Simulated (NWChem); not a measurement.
**PBE/6-31G(d) (spherical functions) run of H2S (hydrogen sulfide)**

We compute a structure relaxation of H2S (hydrogen sulfide). 

The calculation is run with NWChem 7.3.0.

4 further runs of the same task are left out: 4 set aside as unsound or not needed.

**What was measured.**

NIST CCCBDB quotes, for the gas: dipole moment 0.97 D.

The results are compared with them further down.

## (1) Starting point

The species is H2S (3 atoms), meant as a singlet with charge 0. SMILES: `S`. Geometry: relaxed at PBE0-D4/def2-TZVP. The run starts from this shape.

Bond lengths: S1–H2 1.341 Å, S1–H3 1.341 Å. Angles: H2–S1–H3 92.3°.

## (2) A geometry optimisation at PBE/6-31G(d) (spherical functions)

work.nw reads:

```
start work
memory stack 880 mb heap 220 mb global 1100 mb

geometry
S        0.495500      -0.280600       0.243900
H        0.097900       0.997700       0.162400
H       -0.593400      -0.717100      -0.406300
end

basis "ao basis" spherical bse
* library 6-31G*
end

dft
xc xpbe96 cpbe96
mult 1
grid huge
convergence energy 1e-08
iterations 100
mulliken
noprint "final vectors analysis"
end

driver
tight
maxiter 40
end

task dft optimize
```

On the command line:

```
$ nwchem work.nw > work.out
```

The log of the run:

```text
[...]
 Group name             C2v
[...]
          Wavefunction type:  closed shell.
          No. of atoms     :     3
          No. of electrons :    18
[...]
          Charge           :     0
          Spin multiplicity:     1
[...]
          AO basis - number of functions:    22
[...]
              XC Information
              --------------
          PerdewBurkeErnzerhof Exchange Functional  1.000
            Perdew 1991 LDA Correlation Functional  1.000 local
           PerdewBurkeErnz. Correlation Functional  1.000 non-local
[...]
 d= 0,ls=0.0,diis     1   -399.1628626714 -4.12D+02  2.66D-02  1.55D-01     0.3
[...]
         Total DFT energy =     -399.183047460440
[...]
  wavefunction    = closed shell
[...]
@    0    -399.18304746  0.0D+00  0.00887  0.00725  0.00000  0.00000      1.9
[...]
         Total DFT energy =     -399.183317729598
[...]
@    1    -399.18333510 -2.9D-04  0.00032  0.00025  0.01297  0.02480      4.6
[...]
@    2    -399.18333631 -1.2D-06  0.00004  0.00003  0.00132  0.00224      5.7
[...]
         Total DFT energy =     -399.183336331003
[...]
         Total DFT energy =   -399.183336331003
[...]
@    3    -399.18333633 -1.9D-08  0.00000  0.00000  0.00021  0.00036      6.4
[...]
 d= 0,ls=0.0,diis     2   -399.1833363310  8.00D-11  1.85D-06  1.30D-09     6.8
         Total DFT energy =     -399.183336330991
      One electron energy =     -576.378566515843
           Coulomb energy =      190.680854009372
    Exchange-Corr. energy =      -26.218653583655
 Nuclear repulsion energy =       12.733029759135
[...]
      Total Density - Mulliken Population Analysis
     ---------------------------------------------
    Atom       Charge   Shell Charges
 -----------   ------   -------------------------------------------------------
    1 S   16    16.26   2.00  2.00  5.97  1.37  3.06  0.52  1.28  0.05
    2 H    1     0.87   0.50  0.37
    3 H    1     0.87   0.50  0.37
[...]
         Total DFT energy =   -399.183336330991
[...]
                         DFT ENERGY GRADIENTS
    atom               coordinates                        gradient
                 x          y          z           x          y          z
   1 S       0.000000   0.000000   0.211402    0.000000   0.000000  -0.000002
   2 H      -1.850139   0.000000  -1.568988    0.000000   0.000000   0.000001
   3 H       1.850139   0.000000  -1.568988   -0.000000   0.000000   0.000001
[...]
@    4    -399.18333633  1.3D-11  0.00000  0.00000  0.00000  0.00001      7.1
[...]
      Optimization converged
[...]
@    4    -399.18333633  1.3D-11  0.00000  0.00000  0.00000  0.00001      7.1
[...]
```

It took 7.8 s on 1 thread of Intel Xeon Platinum 8488C (Sapphire Rapids), shared host; peak memory 0.12 GiB.

Steps, from the record of the run:

| step | energy from the first frame kept (eV) |
| --- | --- |
| 0 | 0.0000 |
| 1 | -0.0078 |
| 2 | -0.0079 |
| 3 | -0.0079 |
| 4 | -0.0079 |

After the run. Bond lengths: S1–H2 1.359 Å, S1–H3 1.359 Å. Angles: H2–S1–H3 92.2°.

## (3) Summary of results

Level: PBE/6-31G* (spherical functions).

| quantity | value |
| --- | --- |
| total energy at the end | -399.18334 Eh |
| dipole moment | 1.48 D |

**Reading.** At the final geometry: Bond lengths: S1–H2 1.359 Å, S1–H3 1.359 Å. Angles: H2–S1–H3 92.2°. The optimisation took 5 steps and changed the energy by -0.008 eV. Mulliken charges run from -0.26 on S1 to +0.13 on H2. The measured dipole moment is 0.97 D (NIST CCCBDB); the computed value is 0.51 D (53 %) too high.
